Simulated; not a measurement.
# H₂O+ (doublet): one geometry, many settings at distance O1–H2 = 0.804 Å, part 2 of 2

Gaussian basis; the settings change from run to run. Earlier steps stand in the parts before.

## Step 9: CCSD(T) on UHF/def2-mTZVP

in.yaml

```yaml
crystal:
  periodic: [false, false, false]
  atoms:
    - {symbol: O, position_ang: [0.000000, -0.058177, -0.009145]}
    - {symbol: H, position_ang: [0.000000, 0.404269, -0.666838]}
    - {symbol: H, position_ang: [0.000000, 0.519194, 0.811995]}
basis:
  gaussian: {orbitals: def2-mTZVP}
total_charge: 1
magnetization: {spin_polarized: true, initial_magnetization: 1}
correlation: {method: ccsd_t, electrons: outside_noble_gas}
accuracy: high
output: {forces: true}
```

The run is started by

```bash
> dft run in.yaml --threads 1 --pin off --events-out ev --progress --plain --max-ram 2393MiB
```

Log:

```text
Functional definition: HF
  name "HF"
  cite "Fock, Z. Phys. 61, 126 (1930) doi:10.1007/BF01340294"
  parent pbe
  exchange = exact_x
  correlation = 0
499 factors; integrals over basis functions are off by at most 3.7e-9 eV
mean field evaluation 1: about -2055.1168 eV, gradient 2.8e1 eV
mean field evaluation 2: about -2055.1175 eV, gradient 2.8e1 eV
mean field evaluation 4: about -2057.4107 eV, gradient 1.1e0 eV
mean field evaluation 8: about -2057.4190 eV, gradient 7.1e-4 eV
mean field evaluation 16: about -2057.4181 eV, gradient 2.4e-1 eV
mean field evaluation 32: about -2054.9777 eV, gradient 1.1e1 eV
mean field -2057.41896535 eV, -75.6087524079 hartree, gradient 1.1e-8 eV, S^2 0.756373; 1 other end points of the search recorded, 0 dependent functions left out
determinant -2057.41896535 eV, -75.6087524079 hartree, with singles and doubles -2061.86111223 eV, -75.7719982947 hartree
determinant -2055.33759818 eV, -75.5322635751 hartree, with singles and doubles -2059.79611093 eV, -75.6961108968 hartree
1 core orbitals not correlated: weight in the atoms' cores, before any rotation towards them, 1.000 or more for the frozen orbitals, at most 0.000 for the correlated occupied ones
reference -2057.41896535 eV, -75.6087524079 hartree; 4, 3 occupied and 25, 26 virtual orbitals, 499 factors
second order -4.02743578 eV of doubles, -0.00000000 eV of singles
cycle   1  -4.43834129 eV  change   -7.9e-2 eV  update   7.9e-3
cycle   2  -4.44292240 eV  change   -4.6e-3 eV  update   2.3e-3
cycle   3  -4.44377371 eV  change   -8.5e-4 eV  update   7.7e-4
cycle   4  -4.44412831 eV  change   -3.5e-4 eV  update   2.6e-4
cycle   5  -4.44418106 eV  change   -5.3e-5 eV  update   8.4e-5
cycle   6  -4.44419352 eV  change   -1.2e-5 eV  update   2.6e-5
cycle   7  -4.44419585 eV  change   -2.3e-6 eV  update   7.4e-6
cycle   8  -4.44419584 eV  change    1.3e-8 eV  update   2.2e-6
cycle   9  -4.44419560 eV  change    2.4e-7 eV  update   6.6e-7
cycle  10  -4.44419542 eV  change    1.7e-7 eV  update   2.0e-7
cycle  11  -4.44419541 eV  change    1.3e-8 eV  update   6.9e-8
cycle  12  -4.44419538 eV  change    3.0e-8 eV  update   2.8e-8
cycle  13  -4.44419537 eV  change    1.2e-8 eV  update   1.5e-8
cycle  14  -4.44419537 eV  change   -1.1e-9 eV  update   1.0e-8
cycle  15  -4.44419525 eV  change    1.3e-7 eV  update   3.5e-8
cycle  16  -4.44419523 eV  change    1.3e-8 eV  update   9.0e-9
cycle  17  -4.44419523 eV  change    4.5e-9 eV  update   2.8e-9
cycle  18  -4.44419523 eV  change   4.3e-10 eV  update  9.3e-10
cycle  19  -4.44419523 eV  change  -1.9e-10 eV  update  2.9e-10
perturbative correction -0.06375825 eV, -0.0023430724 hartree
the calculation of the forces begins
Total energy: -2061.92691883 eV, -75.7744166426 hartree
Atom 0 at     0.000000    -0.058177    -0.009145 Å, force     0.000000    -9.971377    14.152559 eV/Å
Atom 1 at     0.000000     0.404269    -0.666838 Å, force    -0.000000     9.943298   -14.398055 eV/Å
Atom 2 at     0.000000     0.519194     0.811995 Å, force    -0.000000     0.028079     0.245497 eV/Å
Dipole moment:    -0.000000     0.412383     0.072719 e Å
```

Wall time 0.72 s (1 thread of AMD EPYC 9B45, shared host).

From the report: ⟨S²⟩ of the determinant 0.756 (pure doublet: 0.75); correlation -4.5080 eV; T1 0.007; largest double amplitude 0.02.

## Step 10: BCCD(T) on ROHF/6-31++G**

in.yaml

```yaml
crystal:
  periodic: [false, false, false]
  atoms:
    - {symbol: O, position_ang: [0.000000, -0.058177, -0.009145]}
    - {symbol: H, position_ang: [0.000000, 0.404269, -0.666838]}
    - {symbol: H, position_ang: [0.000000, 0.519194, 0.811995]}
basis:
  gaussian: {orbitals: "6-31++G**"}
total_charge: 1
magnetization: {spin_polarized: false, initial_magnetization: 1}
correlation: {method: bccd_t, electrons: all}
scf: {lower_state_search: off}
```

Launched as before.

Log:

```text
Functional definition: HF
  name "HF"
  cite "Fock, Z. Phys. 61, 126 (1930) doi:10.1007/BF01340294"
  parent pbe
  exchange = exact_x
  correlation = 0
these checks for a lower state are left out or cut short: stability, starts, cluster_reference, orbital_swaps, neighbouring_geometries, increment
279 factors; integrals over basis functions are off by at most 9.7e-4 eV
mean field evaluation 1: about -2054.4507 eV, gradient 3.6e1 eV
mean field evaluation 2: about -2054.4550 eV, gradient 3.6e1 eV
mean field evaluation 4: about -2056.6317 eV, gradient 1.6e0 eV
mean field evaluation 8: about -2056.6396 eV, gradient 2.1e-4 eV
mean field -2056.63964144 eV, -75.5801127826 hartree, gradient 2.3e-6 eV, S^2 0.750000; 0 other end points of the search recorded, 0 dependent functions left out
reference -2056.63964144 eV, -75.5801127826 hartree; 5, 4 occupied and 26, 27 virtual orbitals, 279 factors
second order -3.96205207 eV of doubles, -0.07900164 eV of singles
cycle   1  -4.36740035 eV  change   -3.3e-1 eV  update   3.2e-2
cycle   2  -4.45484644 eV  change   -8.7e-2 eV  update   1.1e-2
cycle   3  -4.47146113 eV  change   -1.7e-2 eV  update   4.4e-3
cycle   4  -4.47106694 eV  change    3.9e-4 eV  update   1.6e-3
cycle   5  -4.47155568 eV  change   -4.9e-4 eV  update   5.4e-4
cycle   6  -4.47168817 eV  change   -1.3e-4 eV  update   1.5e-4
cycle   7  -4.47173746 eV  change   -4.9e-5 eV  update   5.6e-5
cycle   8  -4.47174798 eV  change   -1.1e-5 eV  update   1.9e-5
cycle   9  -4.47174609 eV  change    1.9e-6 eV  update   5.0e-6
perturbative correction -0.05818146 eV, -0.0021381293 hartree
Total energy: -2061.16956900 eV, -75.7465845497 hartree
Checks for a lower state left out: stability, starts, cluster_reference, orbital_swaps, neighbouring_geometries, increment
```

It took 0.27 s on 1 thread of AMD EPYC 9B45, shared host.

From the report: correlation -4.5299 eV; largest double amplitude 0.02.

## Step 11: All runs side by side

 † marks a result that the program doubts.

| level | correlated | functions | energy (eV) | time |
| --- | --- | --- | --- | --- |
| MRCISD+Q(relaxed)(1,4)/6-31G † | all | 13 | -2058.2234 | 0.21 s |
| BCCD(T) on ROHF/STO-3G | outside noble gas | 7 | -2030.5708 | 0.09 s |
| BCCD on ROHF/aug-cc-pVDZ | outside noble gas | 41 | -2061.6601 | 0.75 s |
| CCSDT(Q)/B/STO-3G (on r2SCAN orbitals) | outside noble gas | 7 | -2030.5685 | 2 s |
| BCCD(T) on UHF/cc-pVDZ (beside a point charge) | outside noble gas | 24 | -2063.1767 | 0.39 s |
| CCSDT on ROHF/def2-SVPD | all | 39 | -2059.8179 | 2.1 s |
| BCCD(T)/6-31G* (on PBE orbitals) | outside noble gas | 19 | -2060.3983 | 0.39 s |
| CCSD(T) on UHF/def2-mTZVP | outside noble gas | 30 | -2061.9269 | 0.72 s |
| BCCD(T) on ROHF/6-31++G** | all | 31 | -2061.1696 | 0.27 s |

## Step 12: Results

This closing draws on all 2 parts.

```
quantity                           value
    runs                               9
quickest  BCCD(T) on ROHF/STO-3G, 0.09 s
 slowest  CCSDT on ROHF/def2-SVPD, 2.1 s
```

What this shows: Total energies in different bases, with other cores or another treatment of relativity can't be set against each other. CCSDT on ROHF/def2-SVPD took 24 times as long as BCCD(T) on ROHF/STO-3G; the jobs differ in more than the method.
